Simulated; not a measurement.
In PBEsol (plane waves, PAW), Mg in the hcp (Mg type) structure (P6_3/mmc) relaxes to a = 3.189 Å, c = 5.108 Å. Mg has 12 nearest neighbours from 3.15 Å (anticuboctahedral).

Electronic character: metallic (no gap).

An equation-of-state fit gives a bulk modulus of 37.2 GPa. The relaxed-ion elastic constants in GPa are C11 = 63.4, C12 = 26.2, C13 = 21.6, C33 = 72.1, C44 = 19.4. The elastic constants imply a Debye temperature near 392 K. The phonon dispersion is stable (no imaginary branch). The highest mode at Γ lies at 257 cm⁻¹.

Measured, for comparison: V (Å³/atom) 22.65 [static lattice; 0 K; as given in K. Lejaeghere, V. Van Speybroeck, G. Van Oost et al., Critical reviews in solid state and materials sciences (2013), arXiv:1204.2733] against 22.49; B₀ (GPa) 38.6 [static lattice; 0 K; as given in K. Lejaeghere, V. Van Speybroeck, G. Van Oost et al., Critical reviews in solid state and materials sciences (2013), arXiv:1204.2733] against 37.2; C11 (GPa) 63.5 [0 K or low temperature; 0 K; as given in arXiv:2305.03577] against 63.4. The calculation is for a static lattice.

The PBEsol relaxation kept the symmetry of its start. As this level gives no gap, shear constants depend on the k-mesh and smearing (Fermi–Dirac, 0.1 eV here). As this level gives no gap, phonon frequencies hold no LO–TO term and depend on the k-mesh and smearing (Fermi–Dirac, 0.1 eV here). Axis ratios of metals converge slowly with the k-mesh, so a and c are less sure than the volume. On the denser mesh and wider smearing of the elastic run this cell carries a stress of 0.5 GPa.

Potentials: the earlier of the program's two PAW sets. The files were generated under PBE; for other functionals the program regenerates the frozen cores, and for LDA and PBEsol the local potential too.
